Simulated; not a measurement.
**CHAl (triplet): PBE, r2SCAN, PBE0, B3LYP, wB97M-V, B2PLYP over vertical spin and charge gaps, cc-pVDZ**

Aim: run CHAl (triplet) with these functionals over vertical spin and charge gaps, and hold them against the top wave-function level at the same points.

Method: cc-pVDZ, all electrons in the functionals, frozen cores in the correlation of double hybrids and RPA; program: unnamed code, Gaussian basis.

The runs, in order: PBE, r2SCAN, PBE0, B3LYP, wB97M-V, B2PLYP, at charge 0, triplet; charge 0, singlet; charge 0, quintet; charge 1, doublet; charge 1, quartet.

12 further runs of the same task are left out: 5 for a known fault of the program, 1 that didn't finish, 6 set aside as unsound or not needed.

### Step 1. What is computed

The geometry is a PBE0/def2-TZVP stationary point (not a proven minimum).

3 atoms, charge 0, spin multiplicity 3.

Atoms are counted from 1 here; the program's logs count them from 0.

Bond lengths: Al1–C2 1.916 Å, Al1–H3 1.601 Å. Angles: C2–Al1–H3 180.0°.

No dispersion term is added; wB97M-V holds VV10 nonlocal correlation. B3LYP takes the VWN-RPA correlation.

The geometry shown and the zero of energy belong to the point charge 0, triplet. The yardstick, FCI, and other wave-function levels (R restricted, U unrestricted, valence and pair active spaces) come from earlier runs.

### Step 2. PBE, charge 0, triplet

Input file in.yaml:

```yaml
crystal:
  periodic: [false, false, false]
  atoms:
    - {symbol: Al, position_ang: [0.000000, 0.000000, 0.105100]}
    - {symbol: C, position_ang: [0.000000, 0.000000, -1.811100]}
    - {symbol: H, position_ang: [0.000000, 0.000000, 1.706000]}
basis:
  gaussian: {orbitals: cc-pVDZ}
magnetization: {spin_polarized: true, initial_magnetization: 2}
hamiltonian: {xc: {name: PBE}}
output: {orbitals: {seedname: orbitals}}
```

The run is started by

```console
> dft run in.yaml --threads 1 --pin off --events-out ev --progress --plain --max-ram 3968MiB --backend cpu
```

Standard output, shortened:

```text
Functional definition: PBE
  name "PBE"
  cite "Perdew, Burke & Ernzerhof, Phys. Rev. Lett. 77, 3865 (1996) doi:10.1103/PhysRevLett.77.3865"
  parent pbe
[...]
357 factors; integrals over basis functions are off by at most 9.9e-4 eV
[...]
mean field -7638.86915696 eV, -280.7232637067 hartree, gradient 9.6e-6 eV, S^2 2.004326; 4 other end points of the search recorded, 0 dependent functions left out
reference -7638.86919188 eV, -280.7232649901 hartree; 11, 9 occupied and 26, 28 virtual orbitals, 357 factors
Total energy: -7638.86919188 eV, -280.7232649901 hartree
```

Run time: 0.96 s. Hardware: 1 thread of AMD EPYC 7R13, shared host.

From the report: ⟨S²⟩ of the determinant 2.004 (pure triplet: 2.00).

### Step 3. PBE, charge 0, singlet

in.yaml: that of step 2 with these lines changed.

```diff
@@ -8,3 +8,3 @@
   gaussian: {orbitals: cc-pVDZ}
-magnetization: {spin_polarized: true, initial_magnetization: 2}
+magnetization: {spin_polarized: true, initial_magnetization: 0}
 hamiltonian: {xc: {name: PBE}}
```

Launched as before.

Standard output, shortened:

```text
Functional definition: PBE
  name "PBE"
  cite "Perdew, Burke & Ernzerhof, Phys. Rev. Lett. 77, 3865 (1996) doi:10.1103/PhysRevLett.77.3865"
  parent pbe
[...]
357 factors; integrals over basis functions are off by at most 9.9e-4 eV
[...]
mean field -7638.58027195 eV, -280.7126473784 hartree, gradient 1.7e-5 eV, S^2 1.004268; 13 other end points of the search recorded, 0 dependent functions left out
reference -7638.58030467 eV, -280.7126485810 hartree; 10, 10 occupied and 27, 27 virtual orbitals, 357 factors
Total energy: -7638.58030467 eV, -280.7126485810 hartree
```

Run time: 4.2 s. Hardware: 1 thread of AMD EPYC 7R13, shared host.

From the report: ⟨S²⟩ of the determinant 1.004 (pure singlet: 0.00). The determinant is far from a pure spin state, so its energy mixes those of several spin states (harmless only where they are near-degenerate, as at dissociation).

From charge 0, triplet: +0.289 eV.

### Step 4. PBE, charge 0, quintet

in.yaml: that of step 3 with these lines changed.

```diff
@@ -8,3 +8,3 @@
   gaussian: {orbitals: cc-pVDZ}
-magnetization: {spin_polarized: true, initial_magnetization: 0}
+magnetization: {spin_polarized: true, initial_magnetization: 4}
 hamiltonian: {xc: {name: PBE}}
```

Launched as before.

Standard output, shortened:

```text
Functional definition: PBE
  name "PBE"
  cite "Perdew, Burke & Ernzerhof, Phys. Rev. Lett. 77, 3865 (1996) doi:10.1103/PhysRevLett.77.3865"
  parent pbe
[...]
357 factors; integrals over basis functions are off by at most 9.9e-4 eV
[...]
mean field -7636.32570480 eV, -280.6297935640 hartree, gradient 9.8e-7 eV, S^2 6.003583; 4 other end points of the search recorded, 0 dependent functions left out
reference -7636.32573826 eV, -280.6297947935 hartree; 12, 8 occupied and 25, 29 virtual orbitals, 357 factors
Total energy: -7636.32573826 eV, -280.6297947935 hartree
```

Run time: 1.2 s. Hardware: 1 thread of AMD EPYC 7R13, shared host.

From the report: ⟨S²⟩ of the determinant 6.004 (pure quintet: 6.00).

From charge 0, triplet: +2.543 eV.

### Step 5. PBE, charge 1, doublet

in.yaml: that of step 4 with these lines changed.

```diff
@@ -8,3 +8,4 @@
   gaussian: {orbitals: cc-pVDZ}
-magnetization: {spin_polarized: true, initial_magnetization: 4}
+total_charge: 1
+magnetization: {spin_polarized: true, initial_magnetization: 1}
 hamiltonian: {xc: {name: PBE}}
```

Launched as before.

Standard output, shortened:

```text
Functional definition: PBE
  name "PBE"
  cite "Perdew, Burke & Ernzerhof, Phys. Rev. Lett. 77, 3865 (1996) doi:10.1103/PhysRevLett.77.3865"
  parent pbe
[...]
357 factors; integrals over basis functions are off by at most 9.9e-4 eV
[...]
mean field -7630.19970712 eV, -280.4046673015 hartree, gradient 2.6e-5 eV, S^2 1.515262; 18 other end points of the search recorded, 0 dependent functions left out
reference -7630.19974283 eV, -280.4046686139 hartree; 10, 9 occupied and 27, 28 virtual orbitals, 357 factors
Total energy: -7630.19974283 eV, -280.4046686139 hartree
```

It took 3.9 s on 1 thread of AMD EPYC 7R13, shared host.

From the report: ⟨S²⟩ of the determinant 1.515 (pure doublet: 0.75). The determinant is far from a pure spin state, so its energy mixes those of several spin states (harmless only where they are near-degenerate, as at dissociation).

From charge 0, triplet: +8.669 eV.

### Step 6. PBE, charge 1, quartet

in.yaml: that of step 5 with these lines changed.

```diff
@@ -9,3 +9,3 @@
 total_charge: 1
-magnetization: {spin_polarized: true, initial_magnetization: 1}
+magnetization: {spin_polarized: true, initial_magnetization: 3}
 hamiltonian: {xc: {name: PBE}}
```

The command is unchanged.

Standard output, shortened:

```text
Functional definition: PBE
  name "PBE"
  cite "Perdew, Burke & Ernzerhof, Phys. Rev. Lett. 77, 3865 (1996) doi:10.1103/PhysRevLett.77.3865"
  parent pbe
[...]
357 factors; integrals over basis functions are off by at most 9.9e-4 eV
[...]
mean field -7630.67191366 eV, -280.4220205718 hartree, gradient 5.8e-6 eV, S^2 3.751117; 0 other end points of the search recorded, 0 dependent functions left out
reference -7630.67195194 eV, -280.4220219786 hartree; 11, 8 occupied and 26, 29 virtual orbitals, 357 factors
Total energy: -7630.67195194 eV, -280.4220219786 hartree
```

Run time: 0.55 s. Hardware: 1 thread of AMD EPYC 7R13, shared host.

From the report: ⟨S²⟩ of the determinant 3.751 (pure quartet: 3.75).

From charge 0, triplet: +8.197 eV.

### Step 7. r2SCAN, charge 0, triplet

in.yaml: that of step 6 with these lines changed.

```diff
@@ -8,5 +8,3 @@
   gaussian: {orbitals: cc-pVDZ}
-total_charge: 1
-magnetization: {spin_polarized: true, initial_magnetization: 3}
-hamiltonian: {xc: {name: PBE}}
-output: {orbitals: {seedname: orbitals}}
+magnetization: {spin_polarized: true, initial_magnetization: 2}
+hamiltonian: {xc: {name: r2SCAN}}
```

Same command.

Standard output, shortened:

```text
Functional definition: r2SCAN
  name "r2SCAN"
  cite "Furness, Kaplan, Ning, Perdew & Sun, J. Phys. Chem. Lett. 11, 8208 (2020) doi:10.1021/acs.jpclett.0c02405"
  cite "Furness, Kaplan, Ning, Perdew & Sun, J. Phys. Chem. Lett. 11, 9248 (2020) doi:10.1021/acs.jpclett.0c03077"
  parent r2scan
[...]
357 factors; integrals over basis functions are off by at most 9.9e-4 eV
[...]
mean field -7642.59140616 eV, -280.8600538419 hartree, gradient 2.4e-5 eV, S^2 2.011834; 5 other end points of the search recorded, 0 dependent functions left out
reference -7642.59141943 eV, -280.8600543297 hartree; 11, 9 occupied and 26, 28 virtual orbitals, 357 factors
Total energy: -7642.59141943 eV, -280.8600543297 hartree
```

Run time: 3 s. Hardware: 1 thread of AMD EPYC 7R13, shared host.

From the report: ⟨S²⟩ of the determinant 2.012 (pure triplet: 2.00).

### Step 8. r2SCAN, charge 0, singlet

in.yaml: that of step 7 with these lines changed.

```diff
@@ -8,3 +8,4 @@
   gaussian: {orbitals: cc-pVDZ}
-magnetization: {spin_polarized: true, initial_magnetization: 2}
+magnetization: {spin_polarized: true, initial_magnetization: 0}
 hamiltonian: {xc: {name: r2SCAN}}
+output: {forces: true}
```

Launched as before.

Standard output:

```text
Functional definition: r2SCAN
  name "r2SCAN"
  cite "Furness, Kaplan, Ning, Perdew & Sun, J. Phys. Chem. Lett. 11, 8208 (2020) doi:10.1021/acs.jpclett.0c02405"
  cite "Furness, Kaplan, Ning, Perdew & Sun, J. Phys. Chem. Lett. 11, 9248 (2020) doi:10.1021/acs.jpclett.0c03077"
  parent r2scan
  parameter k0 = 0.174
  parameter k1 = 0.065
  parameter a1 = 4.9479
  exchange = r2scan_x(k0 = k0, k1 = k1, a1 = a1)
  correlation = r2scan_c
357 factors; integrals over basis functions are off by at most 9.9e-4 eV
mean field evaluation 1: about -7636.4444 eV, gradient 2.5e1 eV
mean field evaluation 2: about -7583.3443 eV, gradient 6.3e1 eV
mean field evaluation 4: about -7640.8126 eV, gradient 7.0e0 eV
mean field evaluation 8: about -7642.0428 eV, gradient 3.8e0 eV
mean field evaluation 16: about -7642.3809 eV, gradient 2.4e-5 eV
mean field evaluation 32: about -7642.3810 eV, gradient 1.7e-4 eV
mean field -7642.38095335 eV, -280.8523198438 hartree, gradient 3.9e-5 eV, S^2 1.008739; 5 other end points of the search recorded, 0 dependent functions left out
the calculation of the forces begins
reference -7642.38096633 eV, -280.8523203208 hartree; 10, 10 occupied and 27, 27 virtual orbitals, 357 factors
Total energy: -7642.38096633 eV, -280.8523203208 hartree
Atom 0 at     0.000000     0.000000     0.105100 Å, force     0.000000    -0.000000     0.272755 eV/Å
Atom 1 at     0.000000     0.000000    -1.811100 Å, force    -0.000000     0.000000    -0.401641 eV/Å
Atom 2 at     0.000000     0.000000     1.706000 Å, force    -0.000000     0.000000     0.128886 eV/Å
Dipole moment:    -0.000000    -0.000000     0.662577 e Å
```

Run time: 3.7 s. Hardware: 1 thread of AMD EPYC 7R13, shared host.

From the report: ⟨S²⟩ of the determinant 1.009 (pure singlet: 0.00). The determinant is far from a pure spin state, so its energy mixes those of several spin states (harmless only where they are near-degenerate, as at dissociation).

From charge 0, triplet: +0.210 eV.

### Step 9. r2SCAN, charge 0, quintet

in.yaml: that of step 8 with these lines changed.

```diff
@@ -8,3 +8,3 @@
   gaussian: {orbitals: cc-pVDZ}
-magnetization: {spin_polarized: true, initial_magnetization: 0}
+magnetization: {spin_polarized: true, initial_magnetization: 4}
 hamiltonian: {xc: {name: r2SCAN}}
```

Launched as before.

Standard output:

```text
Functional definition: r2SCAN
  name "r2SCAN"
  cite "Furness, Kaplan, Ning, Perdew & Sun, J. Phys. Chem. Lett. 11, 8208 (2020) doi:10.1021/acs.jpclett.0c02405"
  cite "Furness, Kaplan, Ning, Perdew & Sun, J. Phys. Chem. Lett. 11, 9248 (2020) doi:10.1021/acs.jpclett.0c03077"
  parent r2scan
  parameter k0 = 0.174
  parameter k1 = 0.065
  parameter a1 = 4.9479
  exchange = r2scan_x(k0 = k0, k1 = k1, a1 = a1)
  correlation = r2scan_c
357 factors; integrals over basis functions are off by at most 9.9e-4 eV
mean field evaluation 1: about -7638.9055 eV, gradient 1.4e1 eV
mean field evaluation 2: about -7636.3063 eV, gradient 2.2e1 eV
mean field evaluation 4: about -7640.3649 eV, gradient 6.2e-1 eV
mean field evaluation 8: about -7640.3723 eV, gradient 1.8e-2 eV
mean field evaluation 16: about -7640.3723 eV, gradient 9.3e-5 eV
mean field evaluation 32: about -7640.3697 eV, gradient 2.5e-1 eV
mean field -7640.39863790 eV, -280.7794710945 hartree, gradient 2.9e-6 eV, S^2 6.011580; 4 other end points of the search recorded, 0 dependent functions left out
the calculation of the forces begins
reference -7640.39865170 eV, -280.7794716019 hartree; 12, 8 occupied and 25, 29 virtual orbitals, 357 factors
Total energy: -7640.39865170 eV, -280.7794716019 hartree
Atom 0 at     0.000000     0.000000     0.105100 Å, force     0.000000    -0.000000     1.559914 eV/Å
Atom 1 at     0.000000     0.000000    -1.811100 Å, force     0.000000     0.000000    -1.022587 eV/Å
Atom 2 at     0.000000     0.000000     1.706000 Å, force    -0.000000     0.000000    -0.537327 eV/Å
Dipole moment:    -0.000000    -0.000000    -0.038486 e Å
```

Wall time 3.9 s (1 thread of AMD EPYC 7R13, shared host).

From the report: ⟨S²⟩ of the determinant 6.012 (pure quintet: 6.00).

From charge 0, triplet: +2.193 eV.

### Step 10. r2SCAN, charge 1, doublet

in.yaml: that of step 9 with these lines changed.

```diff
@@ -8,4 +8,4 @@
   gaussian: {orbitals: cc-pVDZ}
-magnetization: {spin_polarized: true, initial_magnetization: 4}
+total_charge: 1
+magnetization: {spin_polarized: true, initial_magnetization: 1}
 hamiltonian: {xc: {name: r2SCAN}}
-output: {forces: true}
```

Launched as before.

Standard output, shortened:

```text
Functional definition: r2SCAN
  name "r2SCAN"
  cite "Furness, Kaplan, Ning, Perdew & Sun, J. Phys. Chem. Lett. 11, 8208 (2020) doi:10.1021/acs.jpclett.0c02405"
  cite "Furness, Kaplan, Ning, Perdew & Sun, J. Phys. Chem. Lett. 11, 9248 (2020) doi:10.1021/acs.jpclett.0c03077"
  parent r2scan
[...]
357 factors; integrals over basis functions are off by at most 9.9e-4 eV
[...]
mean field -7634.12931128 eV, -280.5490775910 hartree, gradient 2.0e-5 eV, S^2 1.594586; 13 other end points of the search recorded, 0 dependent functions left out
reference -7634.12932407 eV, -280.5490780608 hartree; 10, 9 occupied and 27, 28 virtual orbitals, 357 factors
Total energy: -7634.12932407 eV, -280.5490780608 hartree
```

Run time: 7 s. Hardware: 1 thread of AMD EPYC 7R13, shared host.

From the report: ⟨S²⟩ of the determinant 1.595 (pure doublet: 0.75). The determinant is far from a pure spin state, so its energy mixes those of several spin states (harmless only where they are near-degenerate, as at dissociation).

From charge 0, triplet: +8.462 eV.

### Step 11. r2SCAN, charge 1, quartet

in.yaml: that of step 10 with these lines changed.

```diff
@@ -9,3 +9,3 @@
 total_charge: 1
-magnetization: {spin_polarized: true, initial_magnetization: 1}
+magnetization: {spin_polarized: true, initial_magnetization: 3}
 hamiltonian: {xc: {name: r2SCAN}}
```

Same command.

Standard output, shortened:

```text
Functional definition: r2SCAN
  name "r2SCAN"
  cite "Furness, Kaplan, Ning, Perdew & Sun, J. Phys. Chem. Lett. 11, 8208 (2020) doi:10.1021/acs.jpclett.0c02405"
  cite "Furness, Kaplan, Ning, Perdew & Sun, J. Phys. Chem. Lett. 11, 9248 (2020) doi:10.1021/acs.jpclett.0c03077"
  parent r2scan
[...]
357 factors; integrals over basis functions are off by at most 9.9e-4 eV
[...]
mean field -7634.74358827 eV, -280.5716518538 hartree, gradient 1.1e-5 eV, S^2 3.752252; 0 other end points of the search recorded, 0 dependent functions left out
reference -7634.74360156 eV, -280.5716523422 hartree; 11, 8 occupied and 26, 29 virtual orbitals, 357 factors
Total energy: -7634.74360156 eV, -280.5716523422 hartree
```

Wall time 1.1 s (1 thread of AMD EPYC 7R13, shared host).

From the report: ⟨S²⟩ of the determinant 3.752 (pure quartet: 3.75).

From charge 0, triplet: +7.848 eV.

### Step 12. PBE0, charge 0, triplet

in.yaml: that of step 11 with these lines changed.

```diff
@@ -8,4 +8,4 @@
   gaussian: {orbitals: cc-pVDZ}
-total_charge: 1
-magnetization: {spin_polarized: true, initial_magnetization: 3}
-hamiltonian: {xc: {name: r2SCAN}}
+magnetization: {spin_polarized: true, initial_magnetization: 2}
+hamiltonian: {xc: {name: PBE0}}
+output: {orbitals: {seedname: orbitals}}
```

The command is unchanged.

Standard output, shortened:

```text
Functional definition: PBE0
  name "PBE0"
  cite "Adamo & Barone, J. Chem. Phys. 110, 6158 (1999) doi:10.1063/1.478522"
  cite "Perdew, Burke & Ernzerhof, Phys. Rev. Lett. 77, 3865 (1996) doi:10.1103/PhysRevLett.77.3865"
  parent pbe
[...]
357 factors; integrals over basis functions are off by at most 9.9e-4 eV
[...]
mean field -7639.47878664 eV, -280.7456671841 hartree, gradient 2.1e-5 eV, S^2 2.004669; 1 other end points of the search recorded, 0 dependent functions left out
reference -7639.47881311 eV, -280.7456681572 hartree; 11, 9 occupied and 26, 28 virtual orbitals, 357 factors
Total energy: -7639.47881311 eV, -280.7456681572 hartree
```

Run time: 0.82 s. Hardware: 1 thread of AMD EPYC 7R13, shared host.

From the report: ⟨S²⟩ of the determinant 2.005 (pure triplet: 2.00).

### Step 13. PBE0, charge 0, singlet

in.yaml: that of step 12 with these lines changed.

```diff
@@ -8,4 +8,4 @@
   gaussian: {orbitals: cc-pVDZ}
-magnetization: {spin_polarized: true, initial_magnetization: 2}
+magnetization: {spin_polarized: true, initial_magnetization: 0}
 hamiltonian: {xc: {name: PBE0}}
-output: {orbitals: {seedname: orbitals}}
+output: {forces: true, orbitals: {seedname: orbitals}}
```

Same command.

Standard output:

```text
Functional definition: PBE0
  name "PBE0"
  cite "Adamo & Barone, J. Chem. Phys. 110, 6158 (1999) doi:10.1063/1.478522"
  cite "Perdew, Burke & Ernzerhof, Phys. Rev. Lett. 77, 3865 (1996) doi:10.1103/PhysRevLett.77.3865"
  parent pbe
  parameter a = 0.25
  parameter kappa = 0.804
  parameter beta = 0.06672455060314922
  exchange = (1 - a)*pbe_x(kappa = kappa, mu = beta*pi^2/3) + a*exact_x
  correlation = pbe_c(beta = beta)
357 factors; integrals over basis functions are off by at most 9.9e-4 eV
mean field evaluation 1: about -7634.7662 eV, gradient 2.1e1 eV
mean field evaluation 2: about -7614.4063 eV, gradient 4.7e1 eV
mean field evaluation 4: about -7638.1816 eV, gradient 1.1e0 eV
mean field evaluation 8: about -7638.2193 eV, gradient 2.7e-2 eV
mean field evaluation 16: about -7638.3802 eV, gradient 1.1e0 eV
mean field evaluation 32: about -7638.5040 eV, gradient 7.9e-2 eV
mean field evaluation 64: about -7638.2194 eV, gradient 1.8e-5 eV
mean field -7639.17234246 eV, -280.7344055686 hartree, gradient 1.5e-5 eV, S^2 1.004852; 7 other end points of the search recorded, 0 dependent functions left out
the calculation of the forces begins
reference -7639.17236710 eV, -280.7344064737 hartree; 10, 10 occupied and 27, 27 virtual orbitals, 357 factors
Total energy: -7639.17236710 eV, -280.7344064737 hartree
Atom 0 at     0.000000     0.000000     0.105100 Å, force     0.000000    -0.000000     0.208042 eV/Å
Atom 1 at     0.000000     0.000000    -1.811100 Å, force    -0.000000    -0.000000    -0.316221 eV/Å
Atom 2 at     0.000000     0.000000     1.706000 Å, force    -0.000000     0.000000     0.108178 eV/Å
Dipole moment:    -0.000000    -0.000000     0.687321 e Å
```

Wall time 2.7 s (1 thread of AMD EPYC 7R13, shared host).

From the report: ⟨S²⟩ of the determinant 1.005 (pure singlet: 0.00). The determinant is far from a pure spin state, so its energy mixes those of several spin states (harmless only where they are near-degenerate, as at dissociation).

From charge 0, triplet: +0.306 eV.

The fields below are evaluated on a grid from the run's orbitals.

Frontier orbitals at PBE0/cc-pVDZ (alpha spin), with the share of their density that lies nearest to each atom:

```tsv
orbital	energy (eV)	lies on
HOMO	-6.36	C2 77 %; Al1 22 %
LUMO	-2.96	C2 51 %; Al1 43 %; H3 6 %
```

ELF in a plane through or near 3 of the atoms.

Ten even steps from '0' (0.00) to '9' (1.00):
```
0000000000000000000000000000
0000000000001100000000000000
0000000000113211000000000000
0000012211235431111110000000
0000123322245532223432000000
0002456544467532467886300000
0004678766675211689999730000
0016899877772000599999971000
0027999535871674399999983000
0038999333872866299999994000
0038999454872856299999994000
0027899515871674399999983000
0016899877772010599999971000
0004678766675211689999730000
0002456544456532467886300000
0000123322245532223331000000
0000012211235431112210000000
0000000000113211000000000000
0000000000001100000000000000
0000000000000000000000000000
```
The map spans 8.8 Å across and 5.2 Å up, centred on the molecule. Atoms in the plane (x, y in Å): Al1 (0.1, 0.0), C2 (-1.8, 0.0), H3 (1.7, 0.0).

log10 of the density (e/Å³) in the same plane.

Values, 10 rows by 14 columns:
```
-4.0 -4.0 -3.8 -3.3 -3.0 -2.8 -2.7 -2.7 -2.9 -3.1 -3.4 -3.9 -4.0 -4.0
-4.0 -3.8 -2.8 -2.3 -2.1 -2.0 -1.9 -2.0 -2.2 -2.4 -2.7 -3.2 -3.9 -4.0
-4.0 -3.1 -2.2 -1.7 -1.5 -1.4 -1.4 -1.4 -1.6 -1.8 -2.1 -2.7 -3.4 -4.0
-3.7 -2.5 -1.5 -0.8 -0.5 -0.7 -0.8 -0.9 -0.9 -0.9 -1.2 -2.0 -2.8 -4.0
-3.3 -2.1 -1.0 -0.2  0.3 -0.1 -0.2  1.0 -0.4 -0.2 -0.5 -1.6 -2.5 -3.7
-3.3 -2.1 -0.9  0.0  1.1  0.1  0.2  1.8 -0.3  0.1 -0.3 -1.5 -2.5 -3.7
-3.5 -2.3 -1.2 -0.5 -0.1 -0.3 -0.5 -0.2 -0.6 -0.5 -0.8 -1.8 -2.6 -3.8
-4.0 -2.8 -1.8 -1.3 -1.0 -1.0 -1.0 -1.1 -1.3 -1.4 -1.7 -2.4 -3.1 -4.0
-4.0 -3.3 -2.4 -1.9 -1.7 -1.6 -1.5 -1.6 -1.8 -2.0 -2.3 -2.9 -3.5 -4.0
-4.0 -4.0 -3.3 -2.8 -2.5 -2.4 -2.3 -2.4 -2.6 -2.8 -3.1 -3.6 -4.0 -4.0
```
The map spans 8.8 Å across and 5.2 Å up, centred on the molecule. Atoms in the plane (x, y in Å): Al1 (0.1, 0.0), C2 (-1.8, 0.0), H3 (1.7, 0.0).

On the surface of density 0.002 e/bohr³ the electrostatic potential runs from -1.82 V near C2 to 2.49 V near Al1.

The spin density lies nearest to C2 77 % (both signs); Al1 22 % (both signs).

(Continued in part 2 of 3.)
